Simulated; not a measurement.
Data sheet: Cr (DFT)

Cr:
```xyz
1
Lattice="-1.4072 1.4072 1.4072 1.4072 -1.4072 1.4072 1.4072 1.4072 -1.4072" Properties=species:S:1:pos:R:3 pbc="T T T"
Cr     0.0000     0.0000     0.0000
```

Space group Im-3m (No. 229), bcc (W type); conventional cell a = 2.814 Å, b = 2.814 Å, c = 2.814 Å, α = 90.00°, β = 90.00°, γ = 90.00°.

Method: DFT-PBEsol with PAW potentials. The cell and atoms are relaxed at this level. Other levels are named where they apply.

### Cell and energy

```yaml
volume_per_atom: 11.15 Å³
density: 7.75 g/cm³
```

### Electronic structure

```yaml
electronic_character: metallic (no gap)
Density of states at the Fermi level: 0.65 states/eV per atom (mean over ±0.08 eV)
```

### Magnetism

```yaml
magnetic_order: non-magnetic (starting moments vanished)
```

### Mechanics

```yaml
Bulk modulus (Birch–Murnaghan fit): 282 GPa
Pressure derivative B′: 4.2
Elastic constants (relaxed ions, GPa): C11 = 534, C12 = 156, C44 = 105
mechanical_stability: stable (all eigenvalues of C positive)
hill_bulk_and_shear_moduli: 282 and 133 GPa
Young's modulus: 346 GPa
Poisson's ratio: 0.30
debye_temperature_from_the_elastic_constants: 617 K
```

Measured values beside these (the calculation is for a static lattice, so differences also hold thermal and zero-point effects unless the basis says static lattice):

| quantity | measured | PBEsol | basis and source |
|---|---|---|---|
| a (Å) | 2.877 | 2.814 | static lattice; 0 K; corrected for temperature and zero-point phonon effects; as given in H. Levämäki, M. P. J. Punkkinen, K. Kokko et al., Physical Review B (2014), arXiv:1402.3671 |
| B₀ (GPa) | 194 | 282 | static lattice; 0 K; corrected for temperature and zero-point phonon effects; sources disagree; as given in H. Levämäki, M. P. J. Punkkinen, K. Kokko et al., Physical Review B (2014), arXiv:1402.3671 |
| C11 (GPa) | 394 | 534 | 0 K or low temperature; 4 K; as given in Baptiste Bienvenu, Chu Chun Fu, Emmanuel Clouet, Acta Materialia (2020), arXiv:2105.09651 |
| C12 (GPa) | 88.0 | 156 | 0 K or low temperature; 4 K; as given in Baptiste Bienvenu, Chu Chun Fu, Emmanuel Clouet, Acta Materialia (2020), arXiv:2105.09651 |
| C44 (GPa) | 104 | 105 | 0 K or low temperature; 4 K; as given in Baptiste Bienvenu, Chu Chun Fu, Emmanuel Clouet, Acta Materialia (2020), arXiv:2105.09651 |

The PBEsol relaxation kept the symmetry of its start. The workflow began spin-polarised and lost its moments. Textbook magnetic order: a spin-density-wave antiferromagnet. As this level gives no gap, shear constants depend on the k-mesh and smearing (Fermi–Dirac, 0.1 eV here).

Potentials: the earlier of the program's two PAW sets. The files were generated under PBE; for other functionals the program regenerates the frozen cores, and for LDA and PBEsol the local potential too.
